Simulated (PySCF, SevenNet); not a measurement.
For rock-salt NaCl, the machine-learned potential SevenNet-l3i5 (trained on PBE and PBE+U data) gives:

| Property | Result |
|---|---|
| equilibrium lattice constant a | 5.691 Å |
| bulk modulus B0 | 24.7 GPa |

**Question.** What does PBE in PySCF (GTH pseudopotentials, Gaussian basis) give for the same quantities?

**Answer.** 
- lattice constant a: 5.711 Å (increases by 0.4 %, which is about the PySCF value's own numerical uncertainty of 0.02 Å, so the two levels agree here)
- bulk modulus: 23.4 GPa (falls by 5.3 %; numerical uncertainty about 0.7 GPa)

For comparison: lattice constant a 5.569 Å (measured, static lattice: zero-point anharmonic expansion removed; as tabulated in Mejia-Rodriguez and Trickey (2018), arXiv:1807.09216); bulk modulus 27.6 GPa (measured, 0 K value with the zero-point phonon effect removed; as tabulated in Mejia-Rodriguez and Trickey (2018), arXiv:1807.09216).

Changes are worked out from the printed values.

Unless a cell is named, each level is at its own relaxed cell (SevenNet-l3i5 23.04, PBE 23.29 Å³/atom).
